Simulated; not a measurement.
## Equilibrium volume per atom of some elemental solids other than molecular ones

Method: PBEsol (plane waves, PAW). References are measured values corrected to a static lattice or taken at low temperature (these still hold zero-point motion). The table is a random draw of 10 from 14 solids with such references.

Values in Å³/atom.

```
solid                       reference  PBEsol  error (%)
--------------------------  ---------  ------  ---------
hcp Os                         13.85†   13.89       +0.3
hcp Mg                         22.65†   22.51       -0.6
hcp Tl                         27.99†   28.61       +2.2
hcp Zn                         14.86†   14.22       -4.3
hcp Hf                         22.30†   21.61       -3.1
hcp Co                         10.96†   10.37       -5.4
body-centred tetragonal In     25.70†   25.55       -0.6
hcp Cd                         21.01†   21.02        0.0
hcp Ru                         13.45†   13.32       -1.0
hcp Zr                         23.18†   22.46       -3.1
```

Over these 10 solids the mean error is -1.6 %, the mean absolute error 2.1 % (median 1.6 %), and the worst case hcp Co at -5.4 %; the value is too low in 7 of 10 cases. Over all 14 the mean error is -2.1 % and the mean absolute error 2.5 % (median 2.6 %).

All these references are brought to a static lattice.

Spin–orbit coupling is left out, also for the solids with elements from indium on (hcp Os, hcp Tl, hcp Hf, body-centred tetragonal In); its size isn't shown.

† marks references with one source in our tables, § those from which another value on file, of any temperature, differs by over 15 %.

Differences are worked out from the printed values.

The program's density-functional and Hartree–Fock values are scalar-relativistic unless marked +SOC, with PAW data made under PBE.

The program's runs of these crystals have no spin polarisation, but for hcp Co.

Density-functional runs with spin start from parallel moments for hcp Co.

Not in this set, of the elemental solids other than molecular ones with a reference value in our tables and a result at some level: 1 for a published cell of unstated conditions (α-phase B); 2 for a cell known from the COD alone (C (R-3m, No. 166, 4 atoms in the cell; start COD 1000065), C (R-3m, No. 166, 8 atoms in the cell; start COD 1541795)); 1 for a reference at room or unstated temperature (hcp Lu). These can be a level's worst cases. Values held back for tests aren't counted. Layered and molecular crystals are counted apart. The metals Ce to Yb are counted apart.

References as tabulated in Lejaeghere et al. (2013), arXiv:1204.2733.

The program is a quantum-chemistry and plane-wave code.
